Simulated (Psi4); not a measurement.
**CHCl2F (dichlorofluoromethane) at BLYP/def2-SVPD**

What is the vertical singlet–triplet gap of CHCl2F (dichlorofluoromethane) at BLYP/def2-SVPD? 

The calculation is run with Psi4 1.11.

1 further run of the same task is left out (set aside as unsound or not needed).

**What was measured.**

NIST CCCBDB quotes, for the gas: dipole moment 1.29 D.

The runs below are set against these values where they give the same quantity.

**1. Starting point**

CHCl2F has 5 atoms, charge 0, and is taken as a singlet. SMILES: `FC(Cl)Cl`. The coordinates come from a PBE0-D4/def2-TZVP relaxation.

Bond lengths: F1–C2 1.340 Å, C2–Cl3 1.759 Å, C2–Cl4 1.759 Å, C2–H5 1.088 Å. Angles: F1–C2–Cl3 109.4°, F1–C2–Cl4 109.4°, Cl3–C2–Cl4 111.6°, F1–C2–H5 109.7°, Cl3–C2–H5 108.4°, Cl4–C2–H5 108.4°.

**2. Energy and forces at BLYP/def2-SVPD**

The input, input.in:

```
memory 1600 mb

molecule {
  0 1
  F     -0.590600     0.132500     1.230400
  C      0.006400     0.099400     0.030700
  Cl     1.459900    -0.886800     0.126900
  Cl    -1.120400    -0.525200    -1.167100
  H      0.294600     1.106400    -0.262500
  symmetry c1
}

set {
  puream               true
  e_convergence        1e-09
  d_convergence        1e-08
  scf_type             pk
  dft_radial_points    99
  dft_spherical_points 590
}

result, w = gradient('blyp/def2-SVPD', return_wfn=True)
oeprop(w, 'WIBERG_LOWDIN_INDICES', 'QUADRUPOLE', 'MAYER_INDICES', title='BLYP')
print_variables()
```

Command:

```
$ psi4 -i input.in -o input.out -n 1
```

input.out, cut to the lines that bear on the results:

```text
[...]
  Running in c1 symmetry.
[...]
  Nuclear repulsion =  211.954260524294256
[...]
  Multiplicity = 1
[...]
  Nalpha       = 25
  Nbeta        = 25
[...]
    Number of basis functions: 105
[...]
   @RKS iter   1: -1058.45868729062681    8.70260e-02   3.88144e-03 ADIIS/DIIS
[...]
   @RKS iter  11: -1058.53455165956120   -2.50111e-12   5.22097e-09 DIIS
[...]
    Orbital Energies [Eh]
    ---------------------
    Doubly Occupied:
       1A   -100.747025     2A   -100.746967     3A    -24.351702
       4A    -10.125657     5A     -9.210562     6A     -9.210511
       7A     -7.050285     8A     -7.050269     9A     -7.038451
      10A     -7.038447    11A     -7.038242    12A     -7.038220
      13A     -1.151328    14A     -0.838100    15A     -0.776540
      16A     -0.613143    17A     -0.518856    18A     -0.484293
      19A     -0.475642    20A     -0.368863    21A     -0.367833
      22A     -0.317925    23A     -0.296562    24A     -0.294752
      25A     -0.282157
[...]
  @RKS Final Energy: -1058.53455165956120
   => Energetics <=
    Nuclear Repulsion Energy =            211.9542605242942557
    One-Electron Energy =               -1882.3259242106116744
    Two-Electron Energy =                 684.4805073123156944
    DFT Exchange-Correlation Energy =     -72.6433952855596488
    Empirical Dispersion Energy =           0.0000000000000000
    VV10 Nonlocal Energy =                  0.0000000000000000
    Total Energy =                      -1058.5345516595612025
[...]
  -Total Gradient:
     Atom            X                  Y                   Z
    ------   -----------------  -----------------  -----------------
       1        0.010068971864    -0.001864214675    -0.020597233036
       2       -0.002843820915    -0.005798285170     0.004048090594
       3       -0.019442565425     0.011301661637    -0.001728636680
       4        0.015001131403     0.006469937065     0.015543472141
       5       -0.002792301482    -0.010118416636     0.002748826530
[...]
 Multipole Moments:
 ------------------------------------------------------------------------------------
     Multipole            Electronic (a.u.)      Nuclear  (a.u.)        Total (a.u.)
 ------------------------------------------------------------------------------------
 L = 1.  Multiply by 2.5417464519 to convert [e a0] to [Debye]
 Dipole X            :         -0.3907941            0.5410048            0.1502108
 Dipole Y            :         -0.9916675            1.4021284            0.4104609
 Dipole Z            :          0.5020672           -0.6868901           -0.1848229
 Magnitude           :                                                    0.4745534
 L = 2.  Multiply by 1.3450342976 to convert [e a0^2] to [Debye ang]
 Quadrupole XX       :       -244.7059733          217.0770557          -27.6289177
 Quadrupole XY       :         43.3276401          -43.0050172            0.3226229
[...]
```

Run time: 28 s. Hardware: 1 thread of Intel Xeon Platinum 8259CL at 2.50GHz (Skylake/Cascade Lake), shared host; peak memory 0.64 GiB.

**3. The triplet**

The input, chcl2f.xyz:

```xyz
5
CHCl2F
F     -0.590600     0.132500     1.230400
C      0.006400     0.099400     0.030700
Cl     1.459900    -0.886800     0.126900
Cl    -1.120400    -0.525200    -1.167100
H      0.294600     1.106400    -0.262500
```

The input, job.py:

```python
import psi4

psi4.set_memory(1600000000)
psi4.set_num_threads(1)
psi4.set_output_file('output.dat', False)

with open('chcl2f.xyz') as f:
    atoms = ''.join(f.readlines()[2:])
m = psi4.geometry('0 3\n' + atoms + 'symmetry c1')

psi4.set_options({
    'reference': 'uks',
    'puream': True,
    'e_convergence': 1e-09,
    'd_convergence': 1e-08,
    'scf_type': 'pk',
    'dft_radial_points': 99,
    'dft_spherical_points': 590,
    'maxiter': 100,
})

energy_value, wavefunction = psi4.gradient("blyp/def2-SVPD", molecule=m, return_wfn=True)
print('gradient / Eh bohr^-1')
print(energy_value.np.round(6))
print(f'energy = {wavefunction.energy():.10f} Eh')
for k, v in sorted(psi4.core.scalar_variables().items()):
    print(f'{k:45s} {v:18.10f}')
```

Command:

```
$ python job.py
```

output.dat, cut to the lines that bear on the results:

```text
[...]
  Running in c1 symmetry.
[...]
  Nuclear repulsion =  211.954260524294256
[...]
  Multiplicity = 3
[...]
  Nalpha       = 26
  Nbeta        = 24
[...]
    Number of basis functions: 105
[...]
   @UKS iter   1: -1058.18584507962828    3.59868e-01   4.76224e-03 ADIIS/DIIS
[...]
   @UKS iter  15: -1058.30881480446305   -6.59384e-12   7.62881e-09 DIIS
[...]
   @S^2 Observed:                2.002727319E+00
[...]
  @UKS Final Energy: -1058.30881480446305
   => Energetics <=
    Nuclear Repulsion Energy =            211.9542605242942557
    One-Electron Energy =               -1881.3587695016917678
    Two-Electron Energy =                 683.7353422615015006
    DFT Exchange-Correlation Energy =     -72.6396480885671423
    Empirical Dispersion Energy =           0.0000000000000000
    VV10 Nonlocal Energy =                  0.0000000000000000
    Total Energy =                      -1058.3088148044630543
[...]
 Multipole Moments:
 ------------------------------------------------------------------------------------
     Multipole            Electronic (a.u.)      Nuclear  (a.u.)        Total (a.u.)
 ------------------------------------------------------------------------------------
 L = 1.  Multiply by 2.5417464519 to convert [e a0] to [Debye]
 Dipole X            :         -0.4247715            0.5410048            0.1162334
 Dipole Y            :         -1.0248354            1.4021284            0.3772930
 Dipole Z            :          0.5606285           -0.6868901           -0.1262617
 Magnitude           :                                                    0.4144903
[...]
  -Total Gradient:
     Atom            X                  Y                   Z
    ------   -----------------  -----------------  -----------------
       1        0.013514141398    -0.001723225615    -0.027427430112
       2        0.008410681763    -0.079818470915    -0.039095371309
       3       -0.082259553341     0.059503588999    -0.004170002933
       4        0.063581591351     0.039065443913     0.068970101644
       5       -0.003255337891    -0.017037207865     0.001736852164
[...]
```

On the terminal:

```text
gradient / Eh bohr^-1
[[ 0.013514 -0.001723 -0.027427]
 [ 0.008411 -0.079818 -0.039095]
 [-0.08226   0.059504 -0.00417 ]
 [ 0.063582  0.039065  0.06897 ]
 [-0.003255 -0.017037  0.001737]]
energy = -1058.3088148045 Eh
CURRENT ENERGY                                  -1058.3088148045
CURRENT REFERENCE ENERGY                        -1058.3088148045
DD SOLVATION ENERGY                                 0.0000000000
DFT FUNCTIONAL TOTAL ENERGY                     -1058.3088148045
DFT TOTAL ENERGY                                -1058.3088148045
DFT VV10 ENERGY                                     0.0000000000
DFT XC ENERGY                                     -72.6396480886
GRID ELECTRONS ALPHA                               26.0000000797
GRID ELECTRONS BETA                                24.0000000820
GRID ELECTRONS TOTAL                               50.0000001617
NUCLEAR REPULSION ENERGY                          211.9542605243
ONE-ELECTRON ENERGY                             -1881.3587695017
PCM POLARIZATION ENERGY                             0.0000000000
PE ENERGY                                           0.0000000000
SCF ITERATION ENERGY                            -1058.3088148045
SCF ITERATIONS                                     15.0000000000
SCF TOTAL ENERGY                                -1058.3088148045
TWO-ELECTRON ENERGY                               683.7353422615
XC GRID RADIAL POINTS                              99.0000000000
XC GRID SPHERICAL POINTS                          590.0000000000
XC GRID TOTAL POINTS                           280666.0000000000
```

Wall time 47 s (1 thread of Intel Xeon Platinum 8259CL at 2.50GHz (Skylake/Cascade Lake), shared host); peak memory 0.64 GiB.

**4. Results**

At BLYP/def2-SVPD:

| quantity | value |
| --- | --- |
| singlet: total energy | -1058.53455 Eh |
| singlet: dipole moment | 1.21 D |
| singlet: HOMO energy | -7.68 eV |
| singlet: LUMO energy | -1.48 eV |
| singlet: HOMO–LUMO gap | 6.20 eV |
| singlet: largest force on an atom | 1.183 eV/Å |
| triplet: total energy | -1058.30881 Eh |
| triplet: dipole moment | 1.05 D |
| triplet: HOMO energy (highest over α and β) | -1.86 eV |
| triplet: ⟨S²⟩ | 2.003 |
| triplet: largest force on an atom | 5.225 eV/Å |
| vertical energy of the triplet above the singlet | 6.143 eV |

What this shows: At this shape the triplet lies 6.14 eV (142 kcal/mol) above the singlet. The largest force (singlet) is 1.18 eV/Å: the shape isn't a stationary point for this species at this level. At BLYP/def2-SVPD: The measured dipole moment is 1.29 D (NIST CCCBDB); the computed value is 0.08 D (6 %) too low.
